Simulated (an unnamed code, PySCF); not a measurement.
For zinc-blende AlP, LDA in the unnamed code (PAW) gives:

| Quantity | Result |
|---|---|
| equilibrium lattice constant a | 5.434 Å |
| bulk modulus B0 | 90.0 GPa |
| cohesive energy | 4.81 eV/atom |

**Question.** What does MP2 (GTH pseudopotentials with a non-relativistic all-electron correction, Gaussian basis; PySCF) give for the same quantities?

**Answer.** 
- lattice constant a: 5.441 Å (uncertain by about 0.02 Å, so not distinguishable from LDA)
- bulk modulus: 97.0 GPa (increases by 7.8 %; uncertain by about 3 %)
- cohesive energy: 4.67 eV/atom (drops by 0.14 eV/atom, barely more than the MP2 value's uncertainty of about 0.12 eV/atom)

For comparison: lattice constant a 5.451 Å (measured, static lattice: zero-point anharmonic expansion removed; as tabulated in Mejia-Rodriguez and Trickey (2018), arXiv:1807.09216); cohesive energy 4.32 eV/atom (measured, static lattice: zero-point vibration energy added, our sources range from 4.20 to 4.32; as tabulated in Mejia-Rodriguez and Trickey (2018), arXiv:1807.09216).

Changes are worked out from the printed values.

Unless a cell is named, each level is at its own relaxed cell (LDA 20.05, MP2 20.14 Å³/atom).

The unnamed code's density-functional and Hartree–Fock values are scalar-relativistic unless marked +SOC, with PAW data made under PBE.

The unnamed code is a program for electronic structure.
